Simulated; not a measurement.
Rock-salt SrO: PBE at its full settings (plane-wave cutoff 520 eV, 12×12×12 k mesh, Fermi–Dirac smearing 0.01 eV, scalar-relativistic PAW data made under PBE) and at cheaper ones, in a cell of 2 atoms with Γ-centred meshes.

```tsv
level and setting	equilibrium lattice constant a (Å)	bulk modulus B0 (GPa)
PBE	5.195	84.6
PBE (2×2×2 k mesh)	5.202	84.0
PBE (4×4×4 k mesh)	5.195	84.6
PBE (6×6×6 k mesh)	5.195	84.6
PBE (Fermi-Dirac smearing of 0.3 eV)	5.195	84.5
```

Largest shifts from the full settings: lattice constant a +0.13 % (PBE (2×2×2 k mesh)), against a difference of +0.68 % of the full result from the reference 5.16 Å (measured, 300 K, no zero-point or thermal correction; as tabulated in Santana et al. (2016), arXiv:1608.06321); bulk modulus -0.7 % (PBE (2×2×2 k mesh)), against a difference of -7.0 % of the full result from the reference 91 GPa (measured, 300 K, not corrected to a static lattice; as tabulated in Santana et al. (2016), arXiv:1608.06321).

The full settings aren't shown to be converged themselves.

The program's density-functional and Hartree–Fock values are scalar-relativistic unless marked +SOC, with PAW data made under PBE.

Run with cheap settings on purpose, which may leave them unconverged: PBE (2×2×2 k mesh), PBE (4×4×4 k mesh), PBE (6×6×6 k mesh), PBE (Fermi-Dirac smearing of 0.3 eV).

The program is an electronic-structure code.
